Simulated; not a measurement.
ZnGa₂Te₄ (I-4, No. 82; cell taken from a computed entry), treated with PBEsol (PAW).

Run with plane-wave cutoff 520 eV, 8×8×8 k mesh, Fermi–Dirac smearing 0.01 eV, scalar-relativistic PAW data made under PBE.

Cell (relaxed with PBEsol):

```cif
data_Ga2Te4Zn
_chemical_formula_sum 'Zn1 Ga2 Te4'
_space_group_name_H-M_alt 'P 1'
_space_group_IT_number 1
_cell_length_a 7.23065
_cell_length_b 7.23065
_cell_length_c 7.23065
_cell_angle_alpha 131.601
_cell_angle_beta 131.601
_cell_angle_gamma 70.860
loop_
_space_group_symop_operation_xyz
  'x, y, z'
loop_
_atom_site_label
_atom_site_type_symbol
_atom_site_fract_x
_atom_site_fract_y
_atom_site_fract_z
_atom_site_occupancy
Zn1 Zn 0.00000 0.00000 0.00000 1
Ga1 Ga 0.50000 0.50000 0.00000 1
Ga2 Ga 0.25000 0.75000 0.50000 1
Te1 Te 0.40559 0.90433 0.04026 1
Te2 Te 0.09567 0.13593 0.50126 1
Te3 Te 0.86407 0.36533 0.95974 1
Te4 Te 0.63467 0.59441 0.49874 1
```

Problem. What does this level give for the band gap and smallest direct gap on the k points sampled?

Solution. 
- band gap: 0.95 eV
- smallest direct gap on the k points sampled: 1.12 eV

Measured, for comparison: band gap 1.35 eV (temperature not stated, the source names no phase, no zero-point or thermal correction; as tabulated in Kim et al. (2020), doi:10.1038/s41597-020-00723-8).

Note: this cell isn't known to be the ambient phase, and symmetry holds it in the calculation.

Spin–orbit coupling is not included; with these elements it can move the gap by several tenths of an eV or more.

Cost on a shared machine: very roughly 5 core-minutes.

The program is a first-principles code.
